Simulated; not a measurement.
# B₂O (triplet): PBE, r2SCAN, PBE0, B3LYP, wB97M-V, B2PLYP over vertical spin and charge gaps, cc-pVTZ, part 2 of 3

Gaussian basis; cc-pVTZ, all electrons in the functionals, frozen cores in the correlation of double hybrids and RPA. Earlier steps stand in the parts before.

### 15 PBE0, charge 1, doublet

Contents of in.yaml:

```yaml
crystal:
  periodic: [false, false, false]
  atoms:
    - {symbol: B, position_ang: [0.000000, 0.000000, 1.482400]}
    - {symbol: B, position_ang: [0.000000, 0.000000, -0.137000]}
    - {symbol: O, position_ang: [0.000000, 0.000000, -1.345400]}
basis:
  gaussian: {orbitals: cc-pVTZ}
total_charge: 1
magnetization: {spin_polarized: true, initial_magnetization: 1}
hamiltonian: {xc: {name: PBE0}}
output: {forces: true, orbitals: {seedname: orbitals}}
```

On the command line:

```sh
> dft run in.yaml --threads 2 --pin off --events-out ev --progress --plain --max-ram 24576MiB --backend cuda --devices 0, --max-vram 18GiB
```

Output, cut to the lines that bear on the results:

```text
Functional definition: PBE0
  name "PBE0"
  cite "Adamo & Barone, J. Chem. Phys. 110, 6158 (1999) doi:10.1063/1.478522"
  cite "Perdew, Burke & Ernzerhof, Phys. Rev. Lett. 77, 3865 (1996) doi:10.1103/PhysRevLett.77.3865"
  parent pbe
[...]
591 factors; their error is unknown
[...]
mean field -3383.08758318 eV, -124.3261755428 hartree, gradient 1.9e-5 eV, S^2 0.762641; 0 other end points of the search recorded, 0 dependent functions left out
[...]
reference -3383.08760981 eV, -124.3261765214 hartree; 9, 8 occupied and 81, 82 virtual orbitals, 591 factors
Total energy: -3383.08760981 eV, -124.3261765214 hartree
Atom 0 at     0.000000     0.000000     1.482400 Å, force    -0.000000     0.000000     1.050367 eV/Å
Atom 1 at     0.000000     0.000000    -0.137000 Å, force     0.000000    -0.000000    -2.282808 eV/Å
Atom 2 at     0.000000     0.000000    -1.345400 Å, force    -0.000000     0.000000     1.232441 eV/Å
Dipole moment:     0.000000    -0.000000     1.556489 e Å
```

Wall time 13 s (1 × H100 (card shared with other runs) with 2 threads of AMD EPYC 7R13, shared host); peak host memory 0.78 GiB.

From the report: ⟨S²⟩ of the determinant 0.763 (pure doublet: 0.75).

From charge 0, triplet: +928.1 kJ/mol.

Orbitals, density, ELF and potential are computed afterwards from the orbital file.

Frontier orbitals at PBE0/cc-pVTZ (alpha spin), with the share of their density that lies nearest to each atom:

```csv
orbital,energy (eV),lies on
HOMO,-17.36,O3 66 %; B2 29 %
LUMO,-12.29,B1 78 %; O3 12 %; B2 10 %
```

ELF in a plane through or near 3 of the atoms.

Ten even steps from ' ' (0.00) to '@' (1.00):
```
                                                        
                                                        
                                                        
                  ..............        ......          
              ......::::::::........  ..::----..        
            ..--------====----====--::::++####++..      
          ..--++********++==++####**====##@@@@%%++      
        ..--**%%%%######**--++%%@@%%----%%@@@@@@%%::    
        ..==##%%%%**##%%--..::##@@##....==@@@@@@@@==    
        ::++%%@@**..++##  %%==**@@==**%%--@@@@@@@@==    
        ::++%%@@**..++##  @@++**@@==%%%%--@@@@@@@@++    
        ..==##%%%%####%%::  ::##@@##    ==@@@@@@@@==    
        ..--**##%%######**--==%%@@%%----##@@@@@@%%::    
          ..--++********++==++####**====##@@@@%%++..    
            ..::------====----====--::::++####++..      
              ......::::::::........  ..::----..        
                  ..............        ..::..          
                                                        
                                                        
                                                        
```
The map spans 8.2 Å across and 5.2 Å up, centred on the molecule. Atoms in the plane (x, y in Å): B1 (1.5, 0.0), B2 (-0.1, 0.0), O3 (-1.3, 0.0).

On the surface of density 0.002 e/bohr³ the electrostatic potential runs from 3.12 V near O3 to 9.59 V near B1.

The spin density lies nearest to B1 76 %; B2 15 %; O3 9 % (beta excess).

### 16 PBE0, charge 1, quartet

in.yaml, as its differences from that of step 15:

```diff
@@ -9,4 +9,4 @@
 total_charge: 1
-magnetization: {spin_polarized: true, initial_magnetization: 1}
+magnetization: {spin_polarized: true, initial_magnetization: 3}
 hamiltonian: {xc: {name: PBE0}}
-output: {forces: true, orbitals: {seedname: orbitals}}
+output: {orbitals: {seedname: orbitals}}
```

Same command.

Output, cut to the lines that bear on the results:

```text
Functional definition: PBE0
  name "PBE0"
  cite "Adamo & Barone, J. Chem. Phys. 110, 6158 (1999) doi:10.1063/1.478522"
  cite "Perdew, Burke & Ernzerhof, Phys. Rev. Lett. 77, 3865 (1996) doi:10.1103/PhysRevLett.77.3865"
  parent pbe
[...]
591 factors; their error is unknown
[...]
mean field -3380.01674372 eV, -124.2133242740 hartree, gradient 7.3e-6 eV, S^2 3.754102; 3 other end points of the search recorded, 0 dependent functions left out
reference -3380.01676944 eV, -124.2133252192 hartree; 10, 7 occupied and 80, 83 virtual orbitals, 591 factors
Total energy: -3380.01676944 eV, -124.2133252192 hartree
```

Run time: 8 s. Hardware: 1 × H100 (card shared with other runs) with 2 threads of AMD EPYC 7R13, shared host; peak host memory 0.78 GiB.

From the report: ⟨S²⟩ of the determinant 3.754 (pure quartet: 3.75).

From charge 0, triplet: +1224.4 kJ/mol.

### 17 B3LYP, charge 0, triplet

in.yaml, as its differences from that of step 16:

```diff
@@ -8,5 +8,3 @@
   gaussian: {orbitals: cc-pVTZ}
-total_charge: 1
-magnetization: {spin_polarized: true, initial_magnetization: 3}
-hamiltonian: {xc: {name: PBE0}}
-output: {orbitals: {seedname: orbitals}}
+magnetization: {spin_polarized: true, initial_magnetization: 2}
+hamiltonian: {xc: {name: B3LYP}}
```

Launched as before.

Output, cut to the lines that bear on the results:

```text
Functional definition: B3LYP
  name "B3LYP"
  cite "Stephens, Devlin, Chabalowski & Frisch, J. Phys. Chem. 98, 11623 (1994) doi:10.1021/j100096a001"
  cite "Becke, Phys. Rev. A 38, 3098 (1988) doi:10.1103/PhysRevA.38.3098"
  cite "Lee, Yang & Parr, Phys. Rev. B 37, 785 (1988) doi:10.1103/PhysRevB.37.785"
  cite "Vosko, Wilk & Nusair, Can. J. Phys. 58, 1200 (1980) doi:10.1139/p80-159"
[...]
591 factors; their error is unknown
[...]
mean field -3397.07001930 eV, -124.8400205924 hartree, gradient 7.9e-5 eV, S^2 2.002586; 0 other end points of the search recorded, 0 dependent functions left out
reference -3397.07020544 eV, -124.8400274331 hartree; 10, 8 occupied and 80, 82 virtual orbitals, 591 factors
Total energy: -3397.07020544 eV, -124.8400274331 hartree
```

Wall time 7 s (1 × H100 (card shared with other runs) with 2 threads of AMD EPYC 7R13, shared host); peak host memory 0.78 GiB.

From the report: ⟨S²⟩ of the determinant 2.003 (pure triplet: 2.00).

### 18 B3LYP, charge 0, singlet

in.yaml, as its differences from that of step 17:

```diff
@@ -8,3 +8,3 @@
   gaussian: {orbitals: cc-pVTZ}
-magnetization: {spin_polarized: true, initial_magnetization: 2}
+magnetization: {spin_polarized: true, initial_magnetization: 0}
 hamiltonian: {xc: {name: B3LYP}}
```

On the command line:

```sh
> dft run in.yaml --threads 1 --pin off --events-out ev --progress --plain --max-ram 4096MiB --backend cpu
```

Output, cut to the lines that bear on the results:

```text
Functional definition: B3LYP
  name "B3LYP"
  cite "Stephens, Devlin, Chabalowski & Frisch, J. Phys. Chem. 98, 11623 (1994) doi:10.1021/j100096a001"
  cite "Becke, Phys. Rev. A 38, 3098 (1988) doi:10.1103/PhysRevA.38.3098"
  cite "Lee, Yang & Parr, Phys. Rev. B 37, 785 (1988) doi:10.1103/PhysRevB.37.785"
  cite "Vosko, Wilk & Nusair, Can. J. Phys. 58, 1200 (1980) doi:10.1139/p80-159"
[...]
591 factors; their error is unknown
[...]
mean field -3397.43724809 eV, -124.8535160017 hartree, gradient 1.3e-5 eV, S^2 0.508232; 5 other end points of the search recorded, 0 dependent functions left out
reference -3397.43743505 eV, -124.8535228721 hartree; 9, 9 occupied and 81, 81 virtual orbitals, 591 factors
Total energy: -3397.43743505 eV, -124.8535228721 hartree
```

It took 2.9 s on 1 thread of AMD EPYC 7R13, shared host.

From the report: ⟨S²⟩ of the determinant 0.508 (pure singlet: 0.00). The determinant is far from a pure spin state, so its energy mixes those of several spin states (harmless only where they are near-degenerate, as at dissociation).

From charge 0, triplet: -35.4 kJ/mol.

### 19 B3LYP, charge 0, quintet

in.yaml, as its differences from that of step 18:

```diff
@@ -8,3 +8,3 @@
   gaussian: {orbitals: cc-pVTZ}
-magnetization: {spin_polarized: true, initial_magnetization: 0}
+magnetization: {spin_polarized: true, initial_magnetization: 4}
 hamiltonian: {xc: {name: B3LYP}}
```

On the command line:

```sh
> dft run in.yaml --threads 2 --pin off --events-out ev --progress --plain --max-ram 24576MiB --backend cuda --devices 0, --max-vram 18GiB
```

Output, cut to the lines that bear on the results:

```text
Functional definition: B3LYP
  name "B3LYP"
  cite "Stephens, Devlin, Chabalowski & Frisch, J. Phys. Chem. 98, 11623 (1994) doi:10.1021/j100096a001"
  cite "Becke, Phys. Rev. A 38, 3098 (1988) doi:10.1103/PhysRevA.38.3098"
  cite "Lee, Yang & Parr, Phys. Rev. B 37, 785 (1988) doi:10.1103/PhysRevB.37.785"
  cite "Vosko, Wilk & Nusair, Can. J. Phys. 58, 1200 (1980) doi:10.1139/p80-159"
[...]
591 factors; their error is unknown
[...]
mean field -3392.63197585 eV, -124.6769255039 hartree, gradient 3.3e-5 eV, S^2 6.003096; 1 other end points of the search recorded, 0 dependent functions left out
reference -3392.63215177 eV, -124.6769319689 hartree; 11, 7 occupied and 79, 83 virtual orbitals, 591 factors
Total energy: -3392.63215177 eV, -124.6769319689 hartree
```

Wall time 6.5 s (1 × H100 (card shared with other runs) with 2 threads of AMD EPYC 7R13, shared host); peak host memory 0.79 GiB.

From the report: ⟨S²⟩ of the determinant 6.003 (pure quintet: 6.00).

From charge 0, triplet: +428.2 kJ/mol.

### 20 B3LYP, charge 1, doublet

in.yaml, as its differences from that of step 19:

```diff
@@ -8,3 +8,4 @@
   gaussian: {orbitals: cc-pVTZ}
-magnetization: {spin_polarized: true, initial_magnetization: 4}
+total_charge: 1
+magnetization: {spin_polarized: true, initial_magnetization: 1}
 hamiltonian: {xc: {name: B3LYP}}
```

Same command.

Output, cut to the lines that bear on the results:

```text
Functional definition: B3LYP
  name "B3LYP"
  cite "Stephens, Devlin, Chabalowski & Frisch, J. Phys. Chem. 98, 11623 (1994) doi:10.1021/j100096a001"
  cite "Becke, Phys. Rev. A 38, 3098 (1988) doi:10.1103/PhysRevA.38.3098"
  cite "Lee, Yang & Parr, Phys. Rev. B 37, 785 (1988) doi:10.1103/PhysRevB.37.785"
  cite "Vosko, Wilk & Nusair, Can. J. Phys. 58, 1200 (1980) doi:10.1139/p80-159"
[...]
591 factors; their error is unknown
[...]
mean field -3387.55801081 eV, -124.4904607278 hartree, gradient 4.7e-5 eV, S^2 0.757690; 2 other end points of the search recorded, 0 dependent functions left out
reference -3387.55820637 eV, -124.4904679147 hartree; 9, 8 occupied and 81, 82 virtual orbitals, 591 factors
Total energy: -3387.55820637 eV, -124.4904679147 hartree
```

It took 13 s on 1 × H100 (card shared with other runs) with 2 threads of AMD EPYC 7R13, shared host; peak host memory 0.77 GiB.

From the report: ⟨S²⟩ of the determinant 0.758 (pure doublet: 0.75).

From charge 0, triplet: +917.8 kJ/mol.

### 21 B3LYP, charge 1, quartet

in.yaml, as its differences from that of step 20:

```diff
@@ -9,3 +9,3 @@
 total_charge: 1
-magnetization: {spin_polarized: true, initial_magnetization: 1}
+magnetization: {spin_polarized: true, initial_magnetization: 3}
 hamiltonian: {xc: {name: B3LYP}}
```

The command is unchanged.

Output, cut to the lines that bear on the results:

```text
Functional definition: B3LYP
  name "B3LYP"
  cite "Stephens, Devlin, Chabalowski & Frisch, J. Phys. Chem. 98, 11623 (1994) doi:10.1021/j100096a001"
  cite "Becke, Phys. Rev. A 38, 3098 (1988) doi:10.1103/PhysRevA.38.3098"
  cite "Lee, Yang & Parr, Phys. Rev. B 37, 785 (1988) doi:10.1103/PhysRevB.37.785"
  cite "Vosko, Wilk & Nusair, Can. J. Phys. 58, 1200 (1980) doi:10.1139/p80-159"
[...]
591 factors; their error is unknown
[...]
mean field -3384.23760491 eV, -124.3684380617 hartree, gradient 1.2e-5 eV, S^2 3.753534; 3 other end points of the search recorded, 0 dependent functions left out
reference -3384.23778755 eV, -124.3684447737 hartree; 10, 7 occupied and 80, 83 virtual orbitals, 591 factors
Total energy: -3384.23778755 eV, -124.3684447737 hartree
```

Run time: 8.5 s. Hardware: 1 × H100 (card shared with other runs) with 2 threads of AMD EPYC 7R13, shared host; peak host memory 0.78 GiB.

From the report: ⟨S²⟩ of the determinant 3.754 (pure quartet: 3.75).

From charge 0, triplet: +1238.1 kJ/mol.

### 22 wB97M-V, charge 0, triplet

in.yaml, as its differences from that of step 21:

```diff
@@ -8,4 +8,4 @@
   gaussian: {orbitals: cc-pVTZ}
-total_charge: 1
-magnetization: {spin_polarized: true, initial_magnetization: 3}
-hamiltonian: {xc: {name: B3LYP}}
+magnetization: {spin_polarized: true, initial_magnetization: 2}
+hamiltonian: {xc: {name: wB97M-V}}
+output: {orbitals: {seedname: orbitals}}
```

Launched as before.

Output, cut to the lines that bear on the results:

```text
Functional definition: wB97M-V
  name "wB97M-V"
  cite "Mardirossian & Head-Gordon, J. Chem. Phys. 144, 214110 (2016) doi:10.1063/1.4952647"
  cite "Becke, J. Chem. Phys. 107, 8554 (1997) doi:10.1063/1.475007"
  cite "Vydrov & Van Voorhis, J. Chem. Phys. 133, 244103 (2010) doi:10.1063/1.3521275"
  # Of w^i u^j: cxij and so on, Table III.
[...]
  gx(w, u) = 1 - cx + cx01*u + cx10*w
[...]
      + integral(e_c_pw_mod_opposite_spin*gos(b97_w_opposite, b97_u_opposite)) + vv10(b, c)
591 factors; their error is unknown
105 factors; integrals over basis functions are off by at most 1.1e-4 eV
[...]
mean field -3395.71586050 eV, -124.7902561745 hartree, gradient 3.8e-5 eV, S^2 2.002404; 0 other end points of the search recorded, 0 dependent functions left out
reference -3395.71589562 eV, -124.7902574652 hartree; 10, 8 occupied and 80, 82 virtual orbitals, 591 factors
Total energy: -3395.71589562 eV, -124.7902574652 hartree
```

Wall time 11 s (1 × H100 (card shared with other runs) with 2 threads of AMD EPYC 7R13, shared host); peak host memory 0.83 GiB.

From the report: ⟨S²⟩ of the determinant 2.002 (pure triplet: 2.00).

### 23 wB97M-V, charge 0, singlet

in.yaml, as its differences from that of step 22:

```diff
@@ -8,3 +8,3 @@
   gaussian: {orbitals: cc-pVTZ}
-magnetization: {spin_polarized: true, initial_magnetization: 2}
+magnetization: {spin_polarized: true, initial_magnetization: 0}
 hamiltonian: {xc: {name: wB97M-V}}
```

On the command line:

```sh
> dft run in.yaml --threads 1 --pin off --events-out ev --progress --plain --max-ram 4096MiB --backend cpu
```

Output, cut to the lines that bear on the results:

```text
Functional definition: wB97M-V
  name "wB97M-V"
  cite "Mardirossian & Head-Gordon, J. Chem. Phys. 144, 214110 (2016) doi:10.1063/1.4952647"
  cite "Becke, J. Chem. Phys. 107, 8554 (1997) doi:10.1063/1.475007"
  cite "Vydrov & Van Voorhis, J. Chem. Phys. 133, 244103 (2010) doi:10.1063/1.3521275"
  # Of w^i u^j: cxij and so on, Table III.
[...]
  gx(w, u) = 1 - cx + cx01*u + cx10*w
[...]
      + integral(e_c_pw_mod_opposite_spin*gos(b97_w_opposite, b97_u_opposite)) + vv10(b, c)
591 factors; their error is unknown
105 factors; integrals over basis functions are off by at most 1.1e-4 eV
[...]
mean field -3396.15764432 eV, -124.8064914304 hartree, gradient 3.5e-6 eV, S^2 0.000000; 1 other end points of the search recorded, 0 dependent functions left out
reference -3396.15768043 eV, -124.8064927575 hartree; 9, 9 occupied and 81, 81 virtual orbitals, 591 factors
Total energy: -3396.15768043 eV, -124.8064927575 hartree
```

It took 9 s on 1 thread of AMD EPYC 7R13, shared host; peak memory 0.27 GiB.

From the report: ⟨S²⟩ of the determinant 0.000 (pure singlet: 0.00).

From charge 0, triplet: -42.6 kJ/mol.

### 24 wB97M-V, charge 0, quintet

in.yaml, as its differences from that of step 23:

```diff
@@ -8,4 +8,4 @@
   gaussian: {orbitals: cc-pVTZ}
-magnetization: {spin_polarized: true, initial_magnetization: 0}
+magnetization: {spin_polarized: true, initial_magnetization: 4}
 hamiltonian: {xc: {name: wB97M-V}}
-output: {orbitals: {seedname: orbitals}}
+output: {forces: true, orbitals: {seedname: orbitals}}
```

On the command line:

```sh
> dft run in.yaml --threads 2 --pin off --events-out ev --progress --plain --max-ram 24576MiB --backend cuda --devices 0, --max-vram 18GiB
```

Output:

```text
Functional definition: wB97M-V
  name "wB97M-V"
  cite "Mardirossian & Head-Gordon, J. Chem. Phys. 144, 214110 (2016) doi:10.1063/1.4952647"
  cite "Becke, J. Chem. Phys. 107, 8554 (1997) doi:10.1063/1.475007"
  cite "Vydrov & Van Voorhis, J. Chem. Phys. 133, 244103 (2010) doi:10.1063/1.3521275"
  # Of w^i u^j: cxij and so on, Table III.
  parameter omega = 0.3/bohr
  parameter cx = 0.15
  parameter cx01 = 1.007
  parameter cx10 = 0.259
  parameter css00 = 0.443
  parameter css04 = -1.437
  parameter css10 = -4.535
  parameter css20 = -3.390
  parameter css43 = 4.278
  parameter cos00 = 1.000
  parameter cos10 = 1.358
  parameter cos20 = 2.924
  parameter cos21 = -8.812
  parameter cos60 = -1.390
  parameter cos61 = 9.142
  parameter b = 6.0
  parameter c = 0.01
  gx(w, u) = 1 - cx + cx01*u + cx10*w
  gss(w, u) = css00 + css04*u^4 + css10*w + css20*w^2 + css43*w^4*u^3
  gos(w, u) = cos00 + cos10*w + (cos20 + cos21*u)*w^2 + (cos60 + cos61*u)*w^6
  exchange = spin_sum(e_x_unif_sr(omega)*gx(b97_w, b97_u_x)) + cx*exact_x_sr(omega) + exact_x_lr(omega)
  correlation = spin_sum(e_c_pw_mod_same_spin*gss(b97_w, b97_u_same))
      + integral(e_c_pw_mod_opposite_spin*gos(b97_w_opposite, b97_u_opposite)) + vv10(b, c)
591 factors; their error is unknown
105 factors; integrals over basis functions are off by at most 1.1e-4 eV
mean field evaluation 1: about -3390.3190 eV, gradient 1.4e1 eV
mean field evaluation 2: about -3391.0500 eV, gradient 8.4e0 eV
mean field evaluation 4: about -3391.3546 eV, gradient 7.1e-1 eV
mean field evaluation 8: about -3391.3614 eV, gradient 4.2e-2 eV
mean field evaluation 16: about -3391.3614 eV, gradient 5.4e-5 eV
mean field -3391.36144745 eV, -124.6302344465 hartree, gradient 5.4e-5 eV, S^2 6.002707; 1 other end points of the search recorded, 0 dependent functions left out
the calculation of the forces begins
reference -3391.36147970 eV, -124.6302356317 hartree; 11, 7 occupied and 79, 83 virtual orbitals, 591 factors
Total energy: -3391.36147970 eV, -124.6302356317 hartree
Atom 0 at     0.000000     0.000000     1.482400 Å, force     0.000000     0.000000    -2.648689 eV/Å
Atom 1 at     0.000000     0.000000    -0.137000 Å, force    -0.000000     0.000000    13.771222 eV/Å
Atom 2 at     0.000000     0.000000    -1.345400 Å, force     0.000000    -0.000000   -11.122533 eV/Å
Dipole moment:     0.000000    -0.000000    -0.380582 e Å
```

Wall time 6 s (1 × H100 (card shared with other runs) with 2 threads of AMD EPYC 7R13, shared host); peak host memory 0.83 GiB.

From the report: ⟨S²⟩ of the determinant 6.003 (pure quintet: 6.00).

From charge 0, triplet: +420.1 kJ/mol.

### 25 wB97M-V, charge 1, doublet

in.yaml, as its differences from that of step 24:

```diff
@@ -8,3 +8,4 @@
   gaussian: {orbitals: cc-pVTZ}
-magnetization: {spin_polarized: true, initial_magnetization: 4}
+total_charge: 1
+magnetization: {spin_polarized: true, initial_magnetization: 1}
 hamiltonian: {xc: {name: wB97M-V}}
```

The command is unchanged.

Output:

```text
Functional definition: wB97M-V
  name "wB97M-V"
  cite "Mardirossian & Head-Gordon, J. Chem. Phys. 144, 214110 (2016) doi:10.1063/1.4952647"
  cite "Becke, J. Chem. Phys. 107, 8554 (1997) doi:10.1063/1.475007"
  cite "Vydrov & Van Voorhis, J. Chem. Phys. 133, 244103 (2010) doi:10.1063/1.3521275"
  # Of w^i u^j: cxij and so on, Table III.
  parameter omega = 0.3/bohr
  parameter cx = 0.15
  parameter cx01 = 1.007
  parameter cx10 = 0.259
  parameter css00 = 0.443
  parameter css04 = -1.437
  parameter css10 = -4.535
  parameter css20 = -3.390
  parameter css43 = 4.278
  parameter cos00 = 1.000
  parameter cos10 = 1.358
  parameter cos20 = 2.924
  parameter cos21 = -8.812
  parameter cos60 = -1.390
  parameter cos61 = 9.142
  parameter b = 6.0
  parameter c = 0.01
  gx(w, u) = 1 - cx + cx01*u + cx10*w
  gss(w, u) = css00 + css04*u^4 + css10*w + css20*w^2 + css43*w^4*u^3
  gos(w, u) = cos00 + cos10*w + (cos20 + cos21*u)*w^2 + (cos60 + cos61*u)*w^6
  exchange = spin_sum(e_x_unif_sr(omega)*gx(b97_w, b97_u_x)) + cx*exact_x_sr(omega) + exact_x_lr(omega)
  correlation = spin_sum(e_c_pw_mod_same_spin*gss(b97_w, b97_u_same))
      + integral(e_c_pw_mod_opposite_spin*gos(b97_w_opposite, b97_u_opposite)) + vv10(b, c)
591 factors; their error is unknown
105 factors; integrals over basis functions are off by at most 1.1e-4 eV
mean field evaluation 1: about -3367.3252 eV, gradient 7.0e1 eV
mean field evaluation 2: about -3135.5474 eV, gradient 1.6e2 eV
mean field evaluation 4: about -3385.9656 eV, gradient 6.7e0 eV
mean field evaluation 8: about -3386.2802 eV, gradient 6.0e-2 eV
mean field evaluation 16: about -3386.2679 eV, gradient 7.5e-4 eV
mean field -3386.26793856 eV, -124.4430514472 hartree, gradient 5.2e-5 eV, S^2 0.754742; 0 other end points of the search recorded, 0 dependent functions left out
the calculation of the forces begins
reference -3386.26797713 eV, -124.4430528645 hartree; 9, 8 occupied and 81, 82 virtual orbitals, 591 factors
Total energy: -3386.26797713 eV, -124.4430528645 hartree
Atom 0 at     0.000000     0.000000     1.482400 Å, force     0.000000     0.000000     1.170262 eV/Å
Atom 1 at     0.000000     0.000000    -0.137000 Å, force    -0.000000     0.000000    -2.738409 eV/Å
Atom 2 at     0.000000     0.000000    -1.345400 Å, force     0.000000    -0.000000     1.568147 eV/Å
Dipole moment:     0.000000    -0.000000     1.608758 e Å
```

Wall time 11 s (1 × H100 (card shared with other runs) with 2 threads of AMD EPYC 7R13, shared host); peak host memory 0.82 GiB.

From the report: ⟨S²⟩ of the determinant 0.755 (pure doublet: 0.75).

From charge 0, triplet: +911.6 kJ/mol.

[end of part 2 of 3]
